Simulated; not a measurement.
System: zinc-blende AgI (metastable phase). Method: r²SCAN+rVV10 (PAW).

Numerical settings: plane-wave cutoff 560 eV, 10×10×10 k mesh, Fermi–Dirac smearing 0.01 eV, no spin polarisation, scalar-relativistic PAW data made under PBE.

A third-order Birch–Murnaghan fit to the energies gives V0 = 34.575 Å³/atom, B0 = 32.3 GPa, B′ = 5.3.

```json
[
 {"V (Å³/atom)": "32.504", "P (GPa)": "2.351"},
 {"V (Å³/atom)": "33.195", "P (GPa)": "1.466"},
 {"V (Å³/atom)": "33.887", "P (GPa)": "0.685"},
 {"V (Å³/atom)": "34.578", "P (GPa)": "-0.003"},
 {"V (Å³/atom)": "35.270", "P (GPa)": "-0.610"},
 {"V (Å³/atom)": "35.961", "P (GPa)": "(withheld)"},
 {"V (Å³/atom)": "36.653", "P (GPa)": "(withheld)"}
]
```

Q: Estimate the withheld pressures from this fit; the answers are the runs' own values.

A: 
- 35.961, P (GPa): -1.145
- 36.653, P (GPa): -1.617

The formula P = (3/2) B0 (x^(7/3) − x^(5/3)) [1 + (3/4)(B′ − 4)(x^(2/3) − 1)] with x = V0/V meets the computed pressures within 0.01 GPa when these rounded values are put in.

Measured, for comparison: equilibrium volume per atom 34.31 Å³/atom (temperature not stated, not corrected to a static lattice; as tabulated in Jana et al. (2018), arXiv:1803.03840). Computed (rounded) less measured: equilibrium volume per atom +0.8 %.

Spin–orbit coupling is not included.

Cost on a shared machine: roughly 3 core-minutes.
